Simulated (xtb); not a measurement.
xtb input (GFN2-xTB):

```bash
xtb mol.xyz --gfn 2 --ohess tight --chrg 1 --uhf 1
```
mol.xyz:
```
2

Li    -0.02300641     0.02978044     1.41298484
Li    -0.03946792    -0.02445953    -1.41093605
```

Output:

```
-----------------------------------------------------------
     |                   =====================                   |
     |                           x T B                           |
     |                   =====================                   |
     |                         S. Grimme                         |
     |          Mulliken Center for Theoretical Chemistry        |
     |                    University of Bonn                     |
      -----------------------------------------------------------

   xtb is free software: you can redistribute it and/or modify it under
   the terms of the GNU Lesser General Public License as published by
   the Free Software Foundation, either version 3 of the License, or
   (at your option) any later version.

   xtb is distributed in the hope that it will be useful,
   but WITHOUT ANY WARRANTY; without even the implied warranty of
   MERCHANTABILITY or FITNESS FOR A PARTICULAR PURPOSE.  See the
   GNU Lesser General Public License for more details.

   Cite this work as:
   * C. Bannwarth, E. Caldeweyher, S. Ehlert, A. Hansen, P. Pracht,
     J. Seibert, S. Spicher, S. Grimme, WIREs Comput. Mol. Sci., 2020, 11,
     e01493. DOI: 10.1002/wcms.1493

   for GFN2-xTB:
   * C. Bannwarth, S. Ehlert and S. Grimme., J. Chem. Theory Comput., 2019,
     15, 1652-1671. DOI: 10.1021/acs.jctc.8b01176
   for GFN1-xTB:
   * S. Grimme, C. Bannwarth, P. Shushkov, J. Chem. Theory Comput., 2017,
     13, 1989-2009. DOI: 10.1021/acs.jctc.7b00118
   for GFN0-xTB:
   * P. Pracht, E. Caldeweyher, S. Ehlert, S. Grimme, ChemRxiv, 2019, preprint.
     DOI: 10.26434/chemrxiv.8326202.v1
   for GFN-FF:
   * S. Spicher and S. Grimme, Angew. Chem. Int. Ed., 2020, 59, 15665-15673.
     DOI: 10.1002/anie.202004239

   for ALPB and GBSA implicit solvation:
   * S. Ehlert, M. Stahn, S. Spicher, S. Grimme, J. Chem. Theory Comput.,
     2021, 17, 4250-4261. DOI: 10.1021/acs.jctc.1c00471

   for ddCOSMO and CPCM-X implicit solvation:
   * M. Stahn, S. Ehlert, S. Grimme, J. Phys. Chem. A,
     2023, XX, XXXX-XXXX. DOI: 10.1021/acs.jpca.3c04382

   for DFT-D4:
   * E. Caldeweyher, C. Bannwarth and S. Grimme, J. Chem. Phys., 2017,
     147, 034112. DOI: 10.1063/1.4993215
   * E. Caldeweyher, S. Ehlert, A. Hansen, H. Neugebauer, S. Spicher,
     C. Bannwarth and S. Grimme, J. Chem. Phys., 2019, 150, 154122.
     DOI: 10.1063/1.5090222
   * E. Caldeweyher, J.-M. Mewes, S. Ehlert and S. Grimme, Phys. Chem. Chem. Phys.
     2020, 22, 8499-8512. DOI: 10.1039/D0CP00502A

   for sTDA-xTB:
   * S. Grimme and C. Bannwarth, J. Chem. Phys., 2016, 145, 054103.
     DOI: 10.1063/1.4959605

   in the mass-spec context:
   * V. Asgeirsson, C. Bauer and S. Grimme, Chem. Sci., 2017, 8, 4879.
[...]

 ---------------------------------------------------------------------------
     #   Z sym  total        # sym  WBO       # sym  WBO       # sym  WBO
 ---------------------------------------------------------------------------
     1   3 Li   0.500 --     2 Li   0.500
     2   3 Li   0.500 --     1 Li   0.500
 ---------------------------------------------------------------------------

Topologies differ in total number of bonds
Writing topology from bond orders to xtbtopo.mol

molecular dipole:
                 x           y           z       tot (Debye)
 q only:       -0.059       0.005       0.002
   full:       -0.059       0.005       0.002       0.151
molecular quadrupole (traceless):
                xx          xy          yy          xz          yz          zz
 q only:       -3.350       0.001      -3.352       0.058       0.193       6.702
  q+dip:       -8.029       0.002      -8.026       0.140       0.463      16.056
   full:       -6.351       0.002      -6.350       0.111       0.366      12.701

           -------------------------------------------------
          |                Geometry Summary                 |
           -------------------------------------------------

      molecular mass/u    :       13.8800732
   center of mass at/Å    :       -0.0312372       0.0026606       0.0010245
  moments of inertia/u·Å² :       -0.4366088E-17   0.2607392E+02   0.2607392E+02
rotational constants/cm⁻¹ :       -0.3861039E+19   0.6465322E+00   0.6465322E+00

           -------------------------------------------------
          |               Frequency Printout                |
Molecule has the following symmetry elements: (i) (Cinf) (C2) 2*(sigma)
It seems to be the Dinfh point group
           -------------------------------------------------
 vibrational frequencies (cm⁻¹)
eigval :        0.00     0.00     0.00     0.00     0.00   241.13
 reduced masses (amu)
   1:  6.94   2:  6.94   3:  6.94   4:  6.94   5:  6.94   6:  6.94
 IR intensities (km·mol⁻¹)
   1: 70.24   2: 70.24   3: 70.24   4:  0.00   5:  0.00   6:  0.00
 Raman intensities (Ä⁴*amu⁻¹)
   1:  0.00   2:  0.00   3:  0.00   4:  0.00   5:  0.00   6:  0.00
 output can be read by thermo (or use thermo option).
 writing <g98.out> molden fake output.
 recommended (thermochemical) frequency scaling factor: 1.0
           -------------------------------------------------
          |             Thermodynamic Functions             |
           -------------------------------------------------

din symmetry found (for desy threshold:  0.10E+00) used in thermo

          ...................................................
          :                      SETUP                      :
          :.................................................:
          :  # frequencies                           1      :
          :  # imaginary freq.                       0      :
          :  linear?                              true      :
          :  only rotor calc.                    false      :
          :  symmetry                              din      :
          :  rotational number                       2      :
          :  scaling factor                  1.0000000      :
          :  rotor cutoff                   50.0000000 cm⁻¹ :
          :  imag. cutoff                  -20.0000000 cm⁻¹ :
          :.................................................:

    mode    ω/cm⁻¹     T·S(HO)/kcal·mol⁻¹    T·S(FR)/kcal·mol⁻¹   T·S(vib)
   ------------------------------------------------------------------------
       1    241.13    -0.53504 ( 99.82%)    -0.58928 (  0.18%)    -0.53514
   ------------------------------------------------------------------------

   temp. (K)  partition function   enthalpy   heat capacity  entropy
                                   cal/mol     cal/K/mol   cal/K/mol   J/K/mol
 298.15  VIB   1.45                  313.172      1.776      1.795
         ROT   160.                  592.502      1.987     12.076
         INT   233.                  905.674      3.763     13.871
         TR   0.500E+26             1481.254      4.968     33.816
         TOT                        2386.9278     8.7314    47.6875   199.5246

       T/K    H(0)-H(T)+PV         H(T)/Eh          T*S/Eh         G(T)/Eh
   ------------------------------------------------------------------------
    298.15    0.380381E-02    0.435314E-02    0.226579E-01   -0.183047E-01
   ------------------------------------------------------------------------

         :::::::::::::::::::::::::::::::::::::::::::::::::::::
         ::                  THERMODYNAMIC                  ::
         :::::::::::::::::::::::::::::::::::::::::::::::::::::
         :: total free energy          -0.149137604171 Eh   ::
         ::.................................................::
         :: total energy               -0.130832867216 Eh   ::
         :: zero point energy           0.000549332458 Eh   ::
         :: G(RRHO) w/o ZPVE           -0.018854069413 Eh   ::
         :: G(RRHO) contrib.           -0.018304736955 Eh   ::
         :::::::::::::::::::::::::::::::::::::::::::::::::::::

optimized geometry written to: xtbopt.xyz

           -------------------------------------------------
          | TOTAL ENERGY               -0.130832867216 Eh   |
          | TOTAL ENTHALPY             -0.126479723123 Eh   |
          | TOTAL FREE ENERGY          -0.149137604171 Eh   |
          | GRADIENT NORM               0.000010855152 Eh/α |
          | HOMO-LUMO GAP               2.682250220965 eV   |
           -------------------------------------------------

------------------------------------------------------------------------
------------------------------------------------------------------------
 total:
Note: The following floating-point exceptions are signalling: IEEE_INVALID_FLAG IEEE_DENORMAL
normal termination of xtb
 SCF:
 ANC optimizer:
 analytical hessian:
```
